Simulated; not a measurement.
## A point defect in SiGe

These are results of DFT PBE, scalar-relativistic, plane waves, PAW, not measurements. (420 eV cutoff, 2×2×2 k-mesh, shifted by half a step, Gaussian smearing of 0.02 eV, collinear spin in charge +1, -1 alone)

Host crystal, relaxed:

```yaml
crystal:
  lattice:
    - [3.94297, 0.00000, 0.00000]
    - [-1.97148, 3.41471, 0.00000]
    - [0.00000, 0.00000, 6.50999]
  atoms:
    - { symbol: Si, position: [0.66667, 0.33333, 0.87464] }
    - { symbol: Si, position: [0.33333, 0.66667, 0.37464] }
    - { symbol: Ge, position: [0.66667, 0.33333, 0.50036] }
    - { symbol: Ge, position: [0.33333, 0.66667, 0.00036] }
```

Supercell of 36 atoms, rows in host cell vectors: 1 -1 1; 1 2 1; -2 -1 1. Atoms relax at the host's cell from a start displaced at random by 0.05 Å near the defect, so other minima may exist. The cell is small, so energies carry finite-size errors of tenths of an eV. The host's Kohn–Sham gap is 0.38 eV. Atoms are taken from and returned to the elements' standard states. Charged cells are corrected for image charges with the computed static dielectric tensor (mean 14.5) and aligned with the host's potential at far atoms (alignment terms reach 0.19 eV). No band-filling term is added, and the Fermi level counts from the host's valence band top.

Starting moments were lost in some runs.


```tsv
charge	E_f at the valence band top (eV)	over the neutral state (eV)	moment (μB)	largest move (Å)	atoms near the site
+1	0.35	0.39	0.00	0.05	3 Si at 2.38 Å, 1 Si at 2.39 Å
0	-0.04	0.00	0.00	0.05	3 Si at 2.38 Å, 1 Si at 2.40 Å
-1	0.64	0.68	0.46	0.05	3 Si at 2.37 Å, 1 Si at 2.40 Å
```

Among the charges computed the stable one is 0 at the valence band top and stays so across the gap. In charge +1, -1 the extra carrier would gain by moving to a band edge of the host, so it isn't bound in the gap. In charge +1, -1 the cell has partly filled bands: a level of the defect may be part filled, the carrier may sit in the host's bands, or levels may cross between the k points, so transitions that involve it are doubtful. Fractional moments come from partly filled bands of the small cell.

**Question.** Which element is it? Judge by the nearest distance in charge 0 and covalent radii.
A. Ba
B. Ta
C. Sc
D. K
E. Si

**Answer.** E. The nearest neighbour is Si at 2.38 Å, and the summed covalent radii with Si are 3.26 Å for Ba, 3.14 Å for K, 2.81 Å for Sc, 2.22 Å for Si, 2.81 Å for Ta, so Si fits best. Bonds can miss such sums by a tenth of an ångström or more.

Cost: 6 of the runs behind this (inputs of 2 to 36 atoms) took 1.4 s to 13 min of wall time each (median 2.5 min), on 1 to 4 threads of AMD EPYC (Zen 3) or virtual AMD Turin (Zen 5), where recorded. For example: PBE single point, 15 s on 4 threads; PBE relaxation (3 runs), 4.7 to 13 min each on 4 threads. Launch command of the longest: `dft run input.yaml --threads 4 --pin off --max-ram 10240MiB --backend cpu --events-out ev --progress --plain --runs-dir out`. Each time covers all that its run computed. Some machines were shared, and the program was a development build.
